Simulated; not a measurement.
hcp Sc, treated with LDA (plane waves, PAW).

Run with plane-wave cutoff 520 eV, 24×24×12 k mesh (along the axes of the cell as run), Fermi–Dirac smearing 0.026 eV (set by the program), scalar-relativistic PAW data made under PBE.

Computed at the level's own relaxed cell.

Elastic tensor (GPa, Voigt notation, ions relaxed):

```
  113.7    40.6    33.6     0.0     0.0     0.0
   40.6   113.7    33.6     0.0     0.0     0.0
   33.6    33.6   111.7     0.0     0.0     0.0
    0.0     0.0     0.0    34.3     0.0     0.0
    0.0     0.0     0.0     0.0    34.3     0.0
    0.0     0.0     0.0     0.0     0.0    36.6
```

Q: Work out the Voigt, Reuss and Hill averages of the bulk and shear moduli, Young's modulus and Poisson's ratio from the printed constants.

A: K_V = [C11 + C22 + C33 + 2(C12 + C13 + C23)]/9 = [339.1 + 2 × 107.8]/9 = 61.6 GPa. G_V = [339.1 − 107.8 + 3 × 105.2]/15 = 36.5 GPa. From the compliances S = C⁻¹, K_R = 61.6 and G_R = 36.3 GPa. Hill means: K = 61.6, G = 36.4 GPa. E = 9KG/(3K + G) = 91 GPa, ν = (3K − 2G)/(6K + 2G) = 0.25, K/G = 1.69.

Measured, for comparison: elastic constant C11 99 GPa, elastic constant C44 28 GPa, elastic constant C33 107 GPa, elastic constant C13 29 GPa (temperature not stated, not corrected to a static lattice; as tabulated in Mehl and Papaconstantopoulos (1996), arXiv:mtrl-th/9602003). Computed (rounded) less measured: elastic constant C11 +15 %, elastic constant C44 +22 %, elastic constant C33 +5 %, elastic constant C13 +16 %. A static lattice is as a rule a little smaller and stiffer than an uncorrected measurement, which can account for part of this.

Computed values are for the static lattice.
